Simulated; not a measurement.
# C₂H₃NS: one molecule under many settings, part 2 of 2

Gaussian basis; the settings change from run to run. Earlier steps stand in the parts before.

## (7) PBE-QIDH/cc-pVTZ

This run has charge +1, multiplicity 2, atoms shaken by 0.15 Å, a point charge of 2.00 e beside it, the search for lower states set to off.

Input file in.yaml:

```yaml
crystal:
  periodic: [false, false, false]
  atoms:
    - {symbol: N, position_ang: [-1.018189, 0.896616, -0.193512]}
    - {symbol: C, position_ang: [0.088966, 0.773964, 0.233511]}
    - {symbol: C, position_ang: [0.860904, -0.793656, 0.203417]}
    - {symbol: S, position_ang: [-0.262822, -2.061641, -0.331084]}
    - {symbol: H, position_ang: [-1.655044, 0.194713, -0.531503]}
    - {symbol: H, position_ang: [0.822648, 1.687358, 0.280245]}
    - {symbol: H, position_ang: [1.375400, -0.966110, 0.468442]}
basis:
  gaussian: {orbitals: cc-pVTZ, point_charges: [{charge: 2.00, position_ang: [4.870, -0.206, -0.162]}]}
total_charge: 1
magnetization: {spin_polarized: true, initial_magnetization: 1}
hamiltonian: {xc: {name: PBE-QIDH}}
scf: {lower_state_search: off}
output: {forces: true}
```

The run is started by

```sh
dft run in.yaml --threads 2 --pin off --events-out ev --progress --plain --max-ram 4352MiB
```

Log (excerpt; [...] marks lines left out):

```text
Functional definition: PBE-QIDH
  name "PBE-QIDH"
  cite "Brémond, Sancho-García, Pérez-Jiménez & Adamo, J. Chem. Phys. 141, 031101 (2014) doi:10.1063/1.4890314"
  cite "Perdew, Burke & Ernzerhof, Phys. Rev. Lett. 77, 3865 (1996) doi:10.1103/PhysRevLett.77.3865"
[...]
958 factors; integrals over basis functions are off by at most 1.0e-3 eV
[...]
mean field -14401.37658389 eV, -529.2408278543 hartree, gradient 2.5e-6 eV, S^2 1.200811; 0 other end points of the search recorded, 0 dependent functions left out
8 core orbitals not correlated: weight in the atoms' cores, before any rotation towards them, 1.000 or more for the frozen orbitals, at most 0.000 for the correlated occupied ones
reference -14401.37659333 eV, -529.2408282012 hartree; 11, 10 occupied and 147, 148 virtual orbitals, 958 factors
second order -19.52681936 eV of doubles, -0.00000000 eV of singles
[...]
Total energy: -14407.88553311 eV, -529.4800273264 hartree
Atom 0 at    -1.018189     0.896616    -0.193512 Å, force    -2.389952     0.833477    -0.468469 eV/Å
Atom 1 at     0.088966     0.773964     0.233511 Å, force     4.527494    -0.047586    -1.000267 eV/Å
Atom 2 at     0.860904    -0.793656     0.203417 Å, force   -79.311432    22.579982   -38.725679 eV/Å
Atom 3 at    -0.262822    -2.061641    -0.331084 Å, force     3.478865     3.269138     1.490769 eV/Å
Atom 4 at    -1.655044     0.194713    -0.531503 Å, force    -0.219876    -0.019230     0.207578 eV/Å
Atom 5 at     0.822648     1.687358     0.280245 Å, force    -1.394907    -2.039975     0.723582 eV/Å
Atom 6 at     1.375400    -0.966110     0.468442 Å, force    74.293639   -24.711498    37.847710 eV/Å
Dipole moment:    -0.140606    -0.456668    -0.027377 e Å
Checks for a lower state left out: starts, cluster_reference, orbital_swaps, neighbouring_geometries, increment
```

It took 23 s on 2 threads of Arm Neoverse V1, shared host; peak memory 0.82 GiB.

Largest force 91.103 eV/Å, ⟨S²⟩ 1.201. The spin excess of 0.45 shows a contaminated determinant.

## (8) B3LYP5/aug-pcseg-2

This run has charge +1, multiplicity 2, atoms shaken by 0.15 Å, relativity set to scalar.

Input file in.yaml:

```yaml
crystal:
  periodic: [false, false, false]
  atoms:
    - {symbol: N, position_ang: [-1.118543, 0.966579, -0.413831]}
    - {symbol: C, position_ang: [0.157858, 0.683346, -0.094770]}
    - {symbol: C, position_ang: [0.698382, -0.720134, 0.005121]}
    - {symbol: S, position_ang: [-0.150600, -2.117353, -0.183174]}
    - {symbol: H, position_ang: [-1.398408, 0.429678, -0.639470]}
    - {symbol: H, position_ang: [0.770872, 1.447639, 0.482517]}
    - {symbol: H, position_ang: [1.805791, -0.643454, 0.466793]}
basis:
  gaussian: {orbitals: aug-pcseg-2}
total_charge: 1
magnetization: {spin_polarized: true, initial_magnetization: 1}
hamiltonian: {xc: {name: B3LYP5}, pseudopotentials: {relativity: scalar}}
output: {forces: true}
```

Same command.

Log (excerpt; [...] marks lines left out):

```text
Functional definition: B3LYP5
  name "B3LYP5"
  cite "Stephens, Devlin, Chabalowski & Frisch, J. Phys. Chem. 98, 11623 (1994) doi:10.1021/j100096a001"
  cite "Becke, Phys. Rev. A 38, 3098 (1988) doi:10.1103/PhysRevA.38.3098"
  cite "Lee, Yang & Parr, Phys. Rev. B 37, 785 (1988) doi:10.1103/PhysRevB.37.785"
  cite "Vosko, Wilk & Nusair, Can. J. Phys. 58, 1200 (1980) doi:10.1139/p80-159"
[...]
1102 factors; their error is unknown
[...]
mean field -14456.13407675 eV, -531.2531286009 hartree, gradient 3.6e-5 eV, S^2 0.768170; 4 other end points of the search recorded, 0 dependent functions left out
[...]
reference -14456.13432925 eV, -531.2531378802 hartree; 19, 18 occupied and 238, 239 virtual orbitals, 1102 factors
Total energy: -14456.13432925 eV, -531.2531378802 hartree
Relativity: scalar
Atom 0 at    -1.118543     0.966579    -0.413831 Å, force    31.792441    49.768449    22.375055 eV/Å
Atom 1 at     0.157858     0.683346    -0.094770 Å, force    -3.628672     1.617379     0.940835 eV/Å
Atom 2 at     0.698382    -0.720134     0.005121 Å, force     1.083975     0.212465     0.921159 eV/Å
Atom 3 at    -0.150600    -2.117353    -0.183174 Å, force     1.250037     1.107981     0.125713 eV/Å
Atom 4 at    -1.398408     0.429678    -0.639470 Å, force   -27.621081   -50.935709   -21.898976 eV/Å
Atom 5 at     0.770872     1.447639     0.482517 Å, force    -0.627596    -0.862928    -1.308181 eV/Å
Atom 6 at     1.805791    -0.643454     0.466793 Å, force    -2.249105    -0.907636    -1.155604 eV/Å
Dipole moment:     0.502903    -0.418567     0.143355 e Å
```

It took 27 s on 2 threads of Arm Neoverse V1, shared host; peak memory 0.83 GiB.

Largest force 63.153 eV/Å, ⟨S²⟩ 0.768.

## (9) PBEsol/pcseg-2

Set apart from the defaults: charge -1, multiplicity 2, finite nuclei, a point charge of 0.50 e beside it, the search for lower states set to off.

Input file in.yaml:

```yaml
crystal:
  periodic: [false, false, false]
  atoms:
    - {symbol: N, position_ang: [-1.081947, 1.051316, -0.289830]}
    - {symbol: C, position_ang: [0.070765, 0.695099, 0.087554]}
    - {symbol: C, position_ang: [0.578604, -0.697272, 0.127911]}
    - {symbol: S, position_ang: [-0.264670, -1.996523, -0.307073]}
    - {symbol: H, position_ang: [-1.617346, 0.218526, -0.566786]}
    - {symbol: H, position_ang: [0.771319, 1.465371, 0.417509]}
    - {symbol: H, position_ang: [1.604474, -0.804618, 0.485015]}
basis:
  gaussian: {orbitals: pcseg-2, nuclear_model: gaussian, point_charges: [{charge: 0.50, position_ang: [6.136, -0.428, -0.971]}]}
total_charge: -1
magnetization: {spin_polarized: true, initial_magnetization: 1}
hamiltonian: {xc: {name: PBEsol}}
scf: {lower_state_search: off}
output: {forces: true}
```

Launched as before.

Log (excerpt; [...] marks lines left out):

```text
Functional definition: PBEsol
  name "PBEsol"
  cite "Perdew et al., Phys. Rev. Lett. 100, 136406 (2008) doi:10.1103/PhysRevLett.100.136406"
  cite "Perdew, Burke & Ernzerhof, Phys. Rev. Lett. 77, 3865 (1996) doi:10.1103/PhysRevLett.77.3865"
  parent pbesol
[...]
878 factors; their error is unknown
[...]
mean field -14410.21779777 eV, -529.5657364715 hartree, gradient 2.4e-6 eV, S^2 0.752270; 0 other end points of the search recorded, 0 dependent functions left out
[...]
reference -14410.21783590 eV, -529.5657378730 hartree; 20, 19 occupied and 146, 147 virtual orbitals, 878 factors
Total energy: -14410.21783590 eV, -529.5657378730 hartree
Atom 0 at    -1.081947     1.051316    -0.289830 Å, force    -2.011640     1.432083    -0.591539 eV/Å
Atom 1 at     0.070765     0.695099     0.087554 Å, force     1.939119    -2.521402     0.427703 eV/Å
Atom 2 at     0.578604    -0.697272     0.127911 Å, force     0.917174     3.467214     0.622105 eV/Å
Atom 3 at    -0.264670    -1.996523    -0.307073 Å, force    -1.547171    -2.414510    -0.829962 eV/Å
Atom 4 at    -1.617346     0.218526    -0.566786 Å, force    -0.065885    -0.405234    -0.060272 eV/Å
Atom 5 at     0.771319     1.465371     0.417509 Å, force     0.402834     0.388187     0.193656 eV/Å
Atom 6 at     1.604474    -0.804618     0.485015 Å, force     0.522204     0.065362     0.221315 eV/Å
Dipole moment:     0.182502    -0.009101     0.099812 e Å
Checks for a lower state left out: stability, starts, cluster_reference, orbital_swaps, neighbouring_geometries, increment
```

Run time: 2.7 s. Hardware: 2 threads of Arm Neoverse V1, shared host.

Largest force 3.640 eV/Å, ⟨S²⟩ 0.752.

## (10) RPA/ANO-RCC-VTZP

This run has unrestricted orbitals.

in.yaml, as its differences from that of step 9:

```diff
@@ -11,7 +11,5 @@
 basis:
-  gaussian: {orbitals: pcseg-2, nuclear_model: gaussian, point_charges: [{charge: 0.50, position_ang: [6.136, -0.428, -0.971]}]}
-total_charge: -1
-magnetization: {spin_polarized: true, initial_magnetization: 1}
-hamiltonian: {xc: {name: PBEsol}}
-scf: {lower_state_search: off}
-output: {forces: true}
+  gaussian: {orbitals: ANO-RCC-VTZP}
+magnetization: {spin_polarized: true, initial_magnetization: 0}
+hamiltonian: {xc: {name: r2SCAN}}
+correlation: {method: rpa}
```

The command is unchanged.

Log (excerpt; [...] marks lines left out):

```text
Functional definition: r2SCAN
  name "r2SCAN"
  cite "Furness, Kaplan, Ning, Perdew & Sun, J. Phys. Chem. Lett. 11, 8208 (2020) doi:10.1021/acs.jpclett.0c02405"
  cite "Furness, Kaplan, Ning, Perdew & Sun, J. Phys. Chem. Lett. 11, 9248 (2020) doi:10.1021/acs.jpclett.0c03077"
  parent r2scan
[...]
989 factors; integrals over basis functions are off by at most 9.0e-4 eV
[...]
mean field -14477.19857919 eV, -532.0272347875 hartree, gradient 2.5e-6 eV, S^2 0.000000; 4 other end points of the search recorded, 0 dependent functions left out
8 core orbitals not correlated: weight in the atoms' cores, before any rotation towards them, 1.000 or more for the frozen orbitals, at most 0.000 for the correlated occupied ones
reference -14438.28002070 eV, -530.5970041429 hartree; 11, 11 occupied and 147, 147 virtual orbitals, 989 factors
Total energy: -14467.45645197 eV, -531.6692182158 hartree
Relativity: scalar
```

It took 31 s on 2 threads of Arm Neoverse V1, shared host; peak memory 0.57 GiB.

⟨S²⟩ 0.000.

## (11) All runs side by side

| level | charge | multiplicity | geometry | functions | energy (eV) | time |
| --- | --- | --- | --- | --- | --- | --- |
| PBE0-DH/def2-SVP | 0 | 3 | relaxed | 75 | -14429.928 | 7.5 s |
| r2SCAN/x2c-TZVPPall | 0 | 1 | relaxed | 177 | -14476.885 | 4.4 s |
| r2SCANh/def2-mTZVP | 0 | 1 | relaxed | 88 | -14444.779 | 2.9 s |
| r2SCAN0/x2c-TZVPPall | -1 | 2 | relaxed, point charge | 177 | -14483.500 | 39 s |
| SPW92/def2-TZVPP | 0 | 3 | relaxed | 177 | -14377.959 | 2.7 s |
| PBE-QIDH/cc-pVTZ | 1 | 2 | shaken, point charge | 166 | -14407.886 | 23 s |
| B3LYP5/aug-pcseg-2 | 1 | 2 | shaken | 257 | -14456.134 | 27 s |
| PBEsol/pcseg-2 | -1 | 2 | relaxed, point charge | 166 | -14410.218 | 2.7 s |
| RPA/ANO-RCC-VTZP | 0 | 1 | relaxed | 166 | -14467.456 | 31 s |

## (12) Results

The summary covers parts 1 to 2.

```
                                         quantity                       value
                                             runs                           9
                                         quickest     SPW92/def2-TZVPP, 2.7 s
                                          slowest  r2SCAN0/x2c-TZVPPall, 39 s
spread of total energies, same state and geometry                     32.1 eV
                  dipole, same state and geometry              1.77 to 1.81 D
```

**Reading.** r2SCAN0/x2c-TZVPPall took 14 times as long as SPW92/def2-TZVPP. The jobs differ in tasks and options as well as level. Total energies at one charge and spin differ by 32 eV between levels, so only differences within one level mean anything. Some of these runs are scalar-relativistic and others not, which shifts the totals of all-electron atoms past neon by eV; core potentials, where a basis has them, take the core out of the total altogether. At the PBE0-D4/def2-TZVP geometry and in the same state, runs without warnings or point charges leave forces up to 0.80 eV/Å (r2SCANh/def2-mTZVP).
